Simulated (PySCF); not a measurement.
# Isomerisation enthalpies of C3H8S

**The experiment to reproduce.**

CRC Handbook of Chemistry and Physics lists, for the gas at 298.15 K: enthalpy of formation of `CC(C)S` -76.2 kJ/mol; enthalpy of formation of `CCCS` (1-propanethiol) -67.8 kJ/mol; enthalpy of formation of `CCSC` (ethyl methyl sulfide) -59.6 kJ/mol.

The results are set against them at the end.

Differences of these values give the isomerisation enthalpies. Geometries: GFN2-xTB; runs in PySCF, gas phase, with a dispersion term only where the level names one. Total electronic energies (Eh):

```
SMILES  PBE0/pcSseg-1
CC(C)S     -517.00560
  CCCS     -517.00344
  CCSC     -517.00038
```

Geometry of `CC(C)S` (Å):
```
atom  x, y, z in Å
C1     0.5947    1.1430   -0.3380
C2     0.1295   -0.0064    0.5398
C3    -1.1850   -0.6030    0.0664
S4     1.4258   -1.3081    0.6290
H5    -0.1333    1.9516   -0.3073
H6     0.7028    0.8149   -1.3706
H7     1.5530    1.5252    0.0056
H8     0.0396    0.3252    1.5772
H9    -1.0974   -0.9525   -0.9611
H10   -1.4733   -1.4428    0.6941
H11   -1.9702    0.1495    0.1096
H12    1.4150   -1.5973   -0.6707
```

Geometry of `CCCS` (Å):
```
atom  x, y, z in Å
C1    -1.5665   -0.1779   -0.0196
C2    -0.0896   -0.5437    0.0698
C3     0.7913    0.6380   -0.3011
S4     2.5701    0.2270   -0.2290
H5    -1.8267    0.1240   -1.0315
H6    -1.7981    0.6448    0.6536
H7    -2.1824   -1.0304    0.2552
H8     0.1274   -1.3769   -0.6019
H9     0.1451   -0.8658    1.0878
H10    0.6170    1.4908    0.3557
H11    0.6199    0.9450   -1.3326
H12    2.5938   -0.0757    1.0676
```

Geometry of `CCSC` (Å):
```
atom  x, y, z in Å
C1    -1.5087   -0.3464    0.3076
C2    -0.5932    0.7513   -0.2000
S3     1.0078    0.1177   -0.8071
C4     1.8070   -0.2929    0.7703
H5    -2.4753    0.0737    0.5794
H6    -1.6585   -1.0971   -0.4647
H7    -1.0880   -0.8310    1.1859
H8    -0.3818    1.4895    0.5747
H9    -1.0324    1.2546   -1.0607
H10    1.2810   -1.1102    1.2548
H11    2.8208   -0.5980    0.5342
H12    1.8225    0.5881    1.4061
```

Zero-point and thermal terms are left out, so the computed numbers are electronic energies.

## Comparison

Relative to `CC(C)S`, the lowest by measurement, in kJ/mol (measured: enthalpies at 298.15 K; computed: electronic energies):

```json
{"SMILES": "CC(C)S", "measured": "0.0", "PBE0/pcSseg-1": "0.0"}
{"SMILES": "CCCS", "measured": "8.4", "PBE0/pcSseg-1": "5.7"}
{"SMILES": "CCSC", "measured": "16.6", "PBE0/pcSseg-1": "13.7"}
```

Measured values: -76.2 kJ/mol (298.15 K; CRC Handbook of Chemistry and Physics) for the first row; the others come from the same table. Mean unsigned miss over the other isomers: PBE0/pcSseg-1 2.8 kJ/mol. One conformer stands for `CC(C)S`, `CCCS` and `CCSC`, not necessarily the lowest, while the measurement averages over conformers. Where a level misses, the cause wasn't examined.

Timing: 3 timed runs behind this (PBE0/pcSseg-1 NMR shielding; inputs of 12 atoms) took 4.6 to 16 s of wall time each, on one thread of AMD EPYC 9R14 (where recorded). Some hosts were shared with other jobs.
